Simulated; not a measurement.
In the unnamed program at the r²SCAN+D4 level (PAW), CoCl2 in the trigonal phase (R-3m; Co on 3a, Cl on 6c) relaxes to a = 3.535 Å, c = 17.352 Å. Co has 6 nearest neighbours from 2.43 Å (octahedral); Cl has 3 nearest neighbours from 2.43 Å (trigonal pyramidal). Its formation energy from the elements is -0.94 eV/atom, with no fitted shifts.

It is gapped at this level: 1.53 eV (indirect). The magnetic state found is ferromagnetic. The net moment is 1.00 μB per atom.

An equation-of-state fit gives a bulk modulus of 19.8 GPa. Bader charges are Co +1.22, Cl -0.61 e.

Measured, for comparison: ΔH_f (eV/atom) -1.08 [room temperature; 298 K; as given in Amanda Wang, Ryan Kingsbury, Matthew McDermott et al., Scientific Reports (2021), doi:10.1038/s41598-021-94550-5] against -0.94. The calculation is for a static lattice.

The workflow started from a Materials Project entry (that database holds measured and hypothetical structures alike); the Crystallography Open Database files this formula in space group No. 166, but the cells were not matched. Its standing as an ambient phase is unchecked. Symmetry was held in the r²SCAN+D4 relaxation; its stability against distortions is not shown here. Spin order of the final state: ferromagnetic, chosen from 4 collinear starts compared on coarse meshes (ties went to the first, and starts can fall back to one state), not a proven ground state. Other orbital occupations within this spin state were not tried. No Hubbard U is applied. The references are the lowest solids computed at this level, not always the standard phases (solids in place of the gases).

Potentials: the earlier of the program's two PAW sets. The files were generated under PBE; for other functionals the program regenerates the frozen cores, and for LDA and PBEsol the local potential too.
